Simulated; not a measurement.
System: chalcopyrite AgGaSe2. Method: r²SCAN (plane waves, PAW).

Run with plane-wave cutoff 560 eV, 8×8×8 k mesh, Fermi–Dirac smearing 0.01 eV, no spin polarisation, scalar-relativistic PAW data made under PBE.

Shape and atoms are relaxed at each volume.

The direct gap at Γ against volume; x = 100 ln(V/24.875 Å³). One gap is withheld.

| V (Å³/atom) | x | gap (eV) |
|---|---|---|
| 23.880 | -4.08 | 0.958 |
| 24.377 | -2.02 | 0.896 |
| 24.875 | 0.00 | 0.840 |
| 25.372 | 1.98 | 0.788 |
| 25.869 | 3.92 | ? |

Question: Fit a straight line to the rows shown, give the volume deformation potential and predict the withheld gap.

Answer: Means of the 4 rows: x̄ = -1.030, ȳ = 0.8705 eV. Σ(x − x̄)(y − ȳ) = -0.5719 and Σ(x − x̄)² = 20.404, so the slope is -0.0280 eV per unit of x, and dE_g/d ln V = -2.8 eV. At x = 3.92: 0.8705 + (-0.0280) × (3.92 − (-1.030)) = 0.732 eV. The run gives 0.739 eV, 0.007 eV above the line, as the curve bends the same way over all rows.

Measured, for comparison: band gap 1.83 eV (temperature not stated, no zero-point or thermal correction, direct or pseudo-direct at Γ; as tabulated in Ghosh et al. (2024), arXiv:2401.16805).

Spin–orbit coupling is not included.

The program is a code for electronic structure.
